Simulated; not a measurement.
# The carbon atom (triplet): density functionals in aug-cc-pVTZ, part 2 of 2

Gaussian basis; aug-cc-pVTZ, all electrons in the functionals, frozen cores in the correlation of double hybrids and RPA.

## Step 15: wB97M-V (unrestricted)

in.yaml

```yaml
crystal:
  periodic: [false, false, false]
  atoms:
    - {symbol: C, position_ang: [0.000000, 0.000000, 0.000000]}
basis:
  gaussian: {orbitals: aug-cc-pVTZ}
magnetization: {spin_polarized: true, initial_magnetization: 2}
hamiltonian: {xc: {name: wB97M-V}}
output: {orbitals: {seedname: orbitals}}
```

Command:

```console
> dft run in.yaml --threads 1 --pin off --events-out ev --progress --plain --max-ram 2393MiB
```

Output:

```text
Functional definition: wB97M-V
  name "wB97M-V"
  cite "Mardirossian & Head-Gordon, J. Chem. Phys. 144, 214110 (2016) doi:10.1063/1.4952647"
  cite "Becke, J. Chem. Phys. 107, 8554 (1997) doi:10.1063/1.475007"
  cite "Vydrov & Van Voorhis, J. Chem. Phys. 133, 244103 (2010) doi:10.1063/1.3521275"
  # Of w^i u^j: cxij and so on, Table III.
  parameter omega = 0.3/bohr
  parameter cx = 0.15
  parameter cx01 = 1.007
  parameter cx10 = 0.259
  parameter css00 = 0.443
  parameter css04 = -1.437
  parameter css10 = -4.535
  parameter css20 = -3.390
  parameter css43 = 4.278
  parameter cos00 = 1.000
  parameter cos10 = 1.358
  parameter cos20 = 2.924
  parameter cos21 = -8.812
  parameter cos60 = -1.390
  parameter cos61 = 9.142
  parameter b = 6.0
  parameter c = 0.01
  gx(w, u) = 1 - cx + cx01*u + cx10*w
  gss(w, u) = css00 + css04*u^4 + css10*w + css20*w^2 + css43*w^4*u^3
  gos(w, u) = cos00 + cos10*w + (cos20 + cos21*u)*w^2 + (cos60 + cos61*u)*w^6
  exchange = spin_sum(e_x_unif_sr(omega)*gx(b97_w, b97_u_x)) + cx*exact_x_sr(omega) + exact_x_lr(omega)
  correlation = spin_sum(e_c_pw_mod_same_spin*gss(b97_w, b97_u_same))
      + integral(e_c_pw_mod_opposite_spin*gos(b97_w_opposite, b97_u_opposite)) + vv10(b, c)
197 factors; their error is unknown
66 factors; integrals over basis functions are off by at most 1.4e-4 eV
mean field evaluation 1: about -1029.7688 eV, gradient 3.7e0 eV
mean field evaluation 2: about -1029.8428 eV, gradient 8.1e-1 eV
mean field evaluation 4: about -1029.8495 eV, gradient 3.0e-2 eV
mean field evaluation 8: about -1029.8451 eV, gradient 1.0e-3 eV
mean field -1029.84507003 eV, -37.8461082697 hartree, gradient 5.2e-5 eV, S^2 2.002149; 0 other end points of the search recorded, 0 dependent functions left out
reference -1029.84512114 eV, -37.8461101476 hartree; 4, 2 occupied and 42, 44 virtual orbitals, 197 factors
Total energy: -1029.84512114 eV, -37.8461101476 hartree
```

Run time: 0.69 s. Hardware: 1 thread of Arm Neoverse V2, shared host.

From the report: ⟨S²⟩ of the determinant 2.002 (pure triplet: 2.00).

## Step 16: HSE06 (unrestricted)

Changes to in.yaml since step 15:

```diff
@@ -7,3 +7,2 @@
 magnetization: {spin_polarized: true, initial_magnetization: 2}
-hamiltonian: {xc: {name: wB97M-V}}
-output: {orbitals: {seedname: orbitals}}
+hamiltonian: {xc: {name: HSE06}}
```

The command is unchanged.

Output:

```text
Functional definition: HSE06
  name "HSE06"
  cite "Heyd, Scuseria & Ernzerhof, J. Chem. Phys. 118, 8207 (2003) doi:10.1063/1.1564060"
  cite "Krukau, Vydrov, Izmaylov & Scuseria, J. Chem. Phys. 125, 224106 (2006) doi:10.1063/1.2404663"
  cite "Heyd & Scuseria, J. Chem. Phys. 120, 7274 (2004) doi:10.1063/1.1668634"
  cite "Ernzerhof & Perdew, J. Chem. Phys. 109, 3313 (1998) doi:10.1063/1.476928"
  cite "Perdew, Burke & Ernzerhof, Phys. Rev. Lett. 77, 3865 (1996) doi:10.1103/PhysRevLett.77.3865"
  parent pbe
  parameter a = 0.25
  parameter omega = 0.11/bohr
  # The whole range is PBE's own exchange, as in plane waves. The composition of these papers is wPBEh.
  exchange = pbe_x - a*pbe_x_sr(omega) + a*exact_x_sr(omega)
  correlation = pbe_c
197 factors; their error is unknown
27 factors; integrals over basis functions are off by at most 2.8e-5 eV
mean field evaluation 1: about -1028.5072 eV, gradient 5.2e0 eV
mean field evaluation 2: about -1028.6320 eV, gradient 2.2e0 eV
mean field evaluation 4: about -1028.6613 eV, gradient 1.2e-2 eV
mean field evaluation 8: about -1028.6575 eV, gradient 3.9e-4 eV
mean field -1028.65754693 eV, -37.8024676004 hartree, gradient 3.6e-5 eV, S^2 2.003782; 0 other end points of the search recorded, 0 dependent functions left out
reference -1028.65760055 eV, -37.8024695711 hartree; 4, 2 occupied and 42, 44 virtual orbitals, 197 factors
Total energy: -1028.65760055 eV, -37.8024695711 hartree
```

Wall time 0.33 s (1 thread of Arm Neoverse V2, shared host).

From the report: ⟨S²⟩ of the determinant 2.004 (pure triplet: 2.00).

## Step 17: B2PLYP (unrestricted)

Changes to in.yaml since step 16:

```diff
@@ -7,2 +7,3 @@
 magnetization: {spin_polarized: true, initial_magnetization: 2}
-hamiltonian: {xc: {name: HSE06}}
+hamiltonian: {xc: {name: B2PLYP}}
+correlation: {electrons: outside_noble_gas}
```

Same command.

Output:

```text
Functional definition: B2PLYP
  name "B2PLYP"
  cite "Grimme, J. Chem. Phys. 124, 034108 (2006) doi:10.1063/1.2148954"
  cite "Becke, Phys. Rev. A 38, 3098 (1988) doi:10.1103/PhysRevA.38.3098"
  cite "Lee, Yang & Parr, Phys. Rev. B 37, 785 (1988) doi:10.1103/PhysRevB.37.785"
  parameter a = 0.53
  parameter c = 0.27
  exchange = (1 - a)*b88_x + a*exact_x
  correlation = (1 - c)*lyp_c + c*(mp2_os + mp2_ss)
273 factors; integrals over basis functions are off by at most 1.7e-4 eV
mean field evaluation 1: about -1028.5829 eV, gradient 4.5e0 eV
mean field evaluation 2: about -1028.5830 eV, gradient 4.5e0 eV
mean field evaluation 4: about -1028.7081 eV, gradient 2.0e-1 eV
mean field evaluation 8: about -1028.7083 eV, gradient 2.9e-4 eV
mean field -1028.70826248 eV, -37.8043313628 hartree, gradient 3.0e-6 eV, S^2 2.005726; 0 other end points of the search recorded, 0 dependent functions left out
1 core orbitals not correlated: weight in the atoms' cores, before any rotation towards them, 1.000 or more for the frozen orbitals, at most 0.000 for the correlated occupied ones
reference -1028.70837784 eV, -37.8043356022 hartree; 3, 1 occupied and 42, 44 virtual orbitals, 273 factors
second order -2.28045888 eV of doubles, -0.00000000 eV of singles
Total energy: -1029.32410174 eV, -37.8269630380 hartree
```

It took 0.33 s on 1 thread of Arm Neoverse V2, shared host.

From the report: ⟨S²⟩ of the determinant 2.006 (pure triplet: 2.00).

## Step 18: PBE-QIDH (unrestricted)

Changes to in.yaml since step 17:

```diff
@@ -7,3 +7,3 @@
 magnetization: {spin_polarized: true, initial_magnetization: 2}
-hamiltonian: {xc: {name: B2PLYP}}
+hamiltonian: {xc: {name: PBE-QIDH}}
 correlation: {electrons: outside_noble_gas}
```

Launched as before.

Output:

```text
Functional definition: PBE-QIDH
  name "PBE-QIDH"
  cite "Brémond, Sancho-García, Pérez-Jiménez & Adamo, J. Chem. Phys. 141, 031101 (2014) doi:10.1063/1.4890314"
  cite "Perdew, Burke & Ernzerhof, Phys. Rev. Lett. 77, 3865 (1996) doi:10.1103/PhysRevLett.77.3865"
  parameter a = 3^(-1/3)
  parameter c = 1/3
  exchange = (1 - a)*pbe_x + a*exact_x
  correlation = (1 - c)*pbe_c + c*(mp2_os + mp2_ss)
273 factors; integrals over basis functions are off by at most 1.7e-4 eV
mean field evaluation 1: about -1027.7244 eV, gradient 4.9e0 eV
mean field evaluation 2: about -1027.7245 eV, gradient 4.9e0 eV
mean field evaluation 4: about -1027.9021 eV, gradient 1.2e-1 eV
mean field evaluation 8: about -1027.9023 eV, gradient 8.0e-4 eV
mean field -1027.90225843 eV, -37.7747112602 hartree, gradient 7.7e-6 eV, S^2 2.006472; 0 other end points of the search recorded, 0 dependent functions left out
1 core orbitals not correlated: weight in the atoms' cores, before any rotation towards them, 1.000 or more for the frozen orbitals, at most 0.000 for the correlated occupied ones
reference -1027.90227144 eV, -37.7747117384 hartree; 3, 1 occupied and 42, 44 virtual orbitals, 273 factors
second order -2.10373793 eV of doubles, -0.00000000 eV of singles
Total energy: -1028.60351742 eV, -37.8004820527 hartree
```

Run time: 0.3 s. Hardware: 1 thread of Arm Neoverse V2, shared host.

From the report: ⟨S²⟩ of the determinant 2.006 (pure triplet: 2.00).

## Step 19: RPA-PBE

in.yaml

```yaml
crystal:
  periodic: [false, false, false]
  atoms:
    - {symbol: C, position_ang: [0.000000, 0.000000, 0.000000]}
basis:
  gaussian: {orbitals: aug-cc-pVTZ}
magnetization: {spin_polarized: true, initial_magnetization: 2}
hamiltonian: {xc: {name: PBE}}
correlation: {method: rpa, electrons: outside_noble_gas}
```

Same command.

Output:

```text
Functional definition: PBE
  name "PBE"
  cite "Perdew, Burke & Ernzerhof, Phys. Rev. Lett. 77, 3865 (1996) doi:10.1103/PhysRevLett.77.3865"
  parent pbe
  parameter kappa = 0.804
  parameter beta = 0.06672455060314922
  exchange = pbe_x(kappa = kappa, mu = beta*pi^2/3)
  correlation = pbe_c(beta = beta)
273 factors; integrals over basis functions are off by at most 1.7e-4 eV
mean field evaluation 1: about -1028.1575 eV, gradient 7.0e0 eV
mean field evaluation 2: about -1028.1571 eV, gradient 7.0e0 eV
mean field evaluation 4: about -1028.4709 eV, gradient 3.2e-1 eV
mean field evaluation 8: about -1028.4715 eV, gradient 6.5e-5 eV
mean field evaluation 16: about -1028.4714 eV, gradient 8.4e-2 eV
mean field evaluation 32: about -1028.4716 eV, gradient 8.2e-2 eV
mean field -1028.47147851 eV, -37.7956297122 hartree, gradient 6.6e-7 eV, S^2 2.002888; 5 other end points of the search recorded, 0 dependent functions left out
1 core orbitals not correlated: weight in the atoms' cores, before any rotation towards them, 1.000 or more for the frozen orbitals, at most 0.000 for the correlated occupied ones
reference -1025.52189206 eV, -37.6872344094 hartree; 3, 1 occupied and 42, 44 virtual orbitals, 273 factors
Total energy: -1030.14090003 eV, -37.8569798214 hartree
```

Run time: 0.72 s. Hardware: 1 thread of Arm Neoverse V2, shared host.

From the report: ⟨S²⟩ of the determinant 2.003 (pure triplet: 2.00).

## Step 20: Side by side

| functional | energy (eV) | ⟨S²⟩ | time |
| --- | --- | --- | --- |
| SPW92 | -1019.4983 | 2.003 | 0.18 s |
| PBE | -1028.4715 | 2.003 | 0.36 s |
| BLYP | -1029.8486 | 2.003 | 0.78 s |
| revPBE | -1029.8196 | 2.003 | 0.42 s |
| r2SCAN | -1029.4728 | 2.007 | 0.87 s |
| B97M-V | -1030.1779 | 2.005 | 1.1 s |
| PBE0 | -1028.7228 | 2.004 | 0.24 s |
| B3LYP | -1030.1975 | 2.004 | 0.27 s |
| r2SCANh | -1029.4842 | 2.007 | 0.63 s |
| r2SCAN0 | -1029.5028 | 2.007 | 0.6 s |
| BHLYP | -1029.8728 | 2.005 | 0.27 s |
| CAM-B3LYP | -1029.5858 | 2.004 | 0.33 s |
| wB97X-V | -1029.8414 | 2.003 | 0.66 s |
| wB97M-V | -1029.8451 | 2.002 | 0.69 s |
| HSE06 | -1028.6576 | 2.004 | 0.33 s |
| B2PLYP | -1029.3241 | 2.006 | 0.33 s |
| PBE-QIDH | -1028.6035 | 2.006 | 0.3 s |
| RPA-PBE | -1030.1409 | 2.003 | 0.72 s |

Orbital levels of the runs that wrote orbitals: PBE HOMO -6.10, LUMO -5.59 eV; PBE0 HOMO -7.65, LUMO -4.04 eV; wB97M-V HOMO -9.81, LUMO -1.70 eV.

## Step 21: What came out

What follows sums up all 2 parts.

| quantity | value |
| --- | --- |
| spread of total energies | 10.7 eV |
| quickest, slowest | SPW92 0.18 s, B97M-V 1.1 s |

What this shows: Total energies of different functionals can't be ranked; only differences within one functional count. These atomic energies are the zero for atomisation energies at the same level.
